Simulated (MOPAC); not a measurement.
A run for MOPAC: AM1 on CH3F (SMILES CF).

```
AM1 1SCF PRECISE CHARGE=0 THREADS=1
CH3F

C     -0.49279672 1    -0.72917343 1     3.67973502 1
F      0.34653352 1     0.26373972 1     3.18173847 1
H     -0.10355472 1    -1.70051019 1     3.37401466 1
H     -0.51232778 1    -0.65326777 1     4.76715204 1
H     -1.49214756 1    -0.57821938 1     3.27099969 1
```

It printed:

```
*******************************************************************************
 **                                                                           **
 **                              MOPAC v23.2.5                                **
 **                                                                           **
 *******************************************************************************
 ** MOPAC's Digital Object Identifier: https://doi.org/10.5281/zenodo.6511958 **
 **                                                                           **
 ** Please cite the open-source release paper for use of this MOPAC version:  **
 ** J. E. Moussa and J. J. P. Stewart (2026)                                  **
 ** MOPAC: An open-source semiempirical molecular orbital program             **
 ** J. Open Source Softw., 11(119), 8025, https://doi.org/10.21105/joss.08025 **
 *******************************************************************************

                              AM1 CALCULATION RESULTS

 *******************************************************************************
 *  AM1        - The AM1 Hamiltonian to be used
 *
 *
 *
 *                 CHARGE ON SYSTEM = 0
 *
 *
 *
 *  PRECISE    - TIGHTER CRITERIA TO BE USED
 *  1SCF       - DO 1 SCF AND THEN STOP
 *  THREADS=1  - MULTI-THREADING NOT USED
 *  T=         - A TIME OF 172800.0 SECONDS REQUESTED
 *  DUMP=N     - RESTART FILE WRITTEN EVERY 7200.0 SECONDS REQUESTED
 *******************************************************************************
AM1 1SCF PRECISE CHARGE=0 THREADS=1
 CH3F

   ATOM   CHEMICAL          X               Y               Z
  NUMBER   SYMBOL      (ANGSTROMS)     (ANGSTROMS)     (ANGSTROMS)

     1       C         -0.49279672  *  -0.72917343  *   3.67973502  *
     2       F          0.34653352  *   0.26373972  *   3.18173847  *
     3       H         -0.10355472  *  -1.70051019  *   3.37401466  *
     4       H         -0.51232778  *  -0.65326777  *   4.76715204  *
     5       H         -1.49214756  *  -0.57821938  *   3.27099969  *



          CARTESIAN COORDINATES

    NO.       ATOM           X           Y           Z

     1         C         -0.4928     -0.7292      3.6797
     2         F          0.3465      0.2637      3.1817
     3         H         -0.1036     -1.7005      3.3740
     4         H         -0.5123     -0.6533      4.7672
     5         H         -1.4921     -0.5782      3.2710

  H: (AM1): M.J.S. DEWAR ET AL, J. AM. CHEM. SOC. 107 3902-3909 (1985)
  C: (AM1): M.J.S. DEWAR ET AL, J. AM. CHEM. SOC. 107 3902-3909 (1985)
  F: (AM1): M.J.S. DEWAR AND E. G. ZOEBISCH, THEOCHEM, 180, 1 (1988).

           Empirical Formula: C H3 F  =     5 atoms



      MOLECULAR POINT GROUP   :   C3v


      RHF CALCULATION, NO. OF DOUBLY OCCUPIED LEVELS = 7


 -------------------------------------------------------------------------------
 AM1 1SCF PRECISE CHARGE=0 THREADS=1
 CH3F



     1SCF WAS SPECIFIED, SO BFGS WAS NOT USED
     SCF FIELD WAS ACHIEVED


                              AM1 CALCULATION
                                                       MOPAC v23.2.5 Linux




          FINAL HEAT OF FORMATION =        -59.75722 KCAL/MOL =    -250.02422 KJ/MOL


          COSMO AREA              =         63.86 SQUARE ANGSTROMS
          COSMO VOLUME            =         45.34 CUBIC ANGSTROMS

          IONIZATION POTENTIAL    =         12.222690 EV
          HOMO LUMO ENERGIES (EV) =        -12.223  3.948
          NO. OF FILLED LEVELS    =          7
          MOLECULAR WEIGHT        =         34.0331         POINT GROUP:  C3v

          MOLECULAR DIMENSIONS (Angstroms)

            Atom       Atom       Distance
            H     3    F     2     2.02431
            H     4    H     5     1.79001
            H     3    H     5     1.33191


          SCF CALCULATIONS        =          1





   ATOM   CHEMICAL          X               Y               Z
  NUMBER   SYMBOL      (ANGSTROMS)     (ANGSTROMS)     (ANGSTROMS)

     1       C         -0.49279672  *  -0.72917343  *   3.67973502  *
     2       F          0.34653352  *   0.26373972  *   3.18173847  *
     3       H         -0.10355472  *  -1.70051019  *   3.37401466  *
     4       H         -0.51232778  *  -0.65326777  *   4.76715204  *
     5       H         -1.49214756  *  -0.57821938  *   3.27099969  *

                             CARTESIAN COORDINATES

   1    C       -0.492796720    -0.729173430     3.679735020
   2    F        0.346533520     0.263739720     3.181738470
   3    H       -0.103554720    -1.700510190     3.374014660
   4    H       -0.512327780    -0.653267770     4.767152040
   5    H       -1.492147560    -0.578219380     3.270999690


           Empirical Formula: C H3 F  =     5 atoms



      MOLECULAR POINT GROUP   :   C3v


                  EIGENVALUES
 -48.53764 -28.25815 -16.62365 -16.61867 -16.33562 -12.22519 -12.22269   3.94826
   3.95220   4.03854   4.62471


              NET ATOMIC CHARGES AND DIPOLE CONTRIBUTIONS

  ATOM NO.   TYPE          CHARGE      No. of ELECS.   s-Pop       p-Pop
    1          C          -0.035447        4.0354     1.21985     2.81560
    2          F          -0.185695        7.1857     1.92592     5.25977
    3          H           0.073691        0.9263     0.92631
    4          H           0.073791        0.9262     0.92621
    5          H           0.073660        0.9263     0.92634
 DIPOLE           X         Y         Z       TOTAL
 POINT-CHG.    -0.971    -1.149     0.577     1.611
 HYBRID        -0.029    -0.034     0.016     0.047
 SUM           -1.000    -1.183     0.593     1.659


          ATOMIC ORBITAL ELECTRON POPULATIONS

     Atom    s        px        py        pz
    1  C   1.21985   0.93111   0.89493   0.98956
    2  F   1.92592   1.73274   1.63396   1.89307
    3  H   0.92631
    4  H   0.92621
    5  H   0.92634

 **********************
 *                    *
 * JOB ENDED NORMALLY *
 *                    *
 **********************




 == MOPAC DONE ==
```

The run finished.

Cost: roughly 0.020 core-seconds.
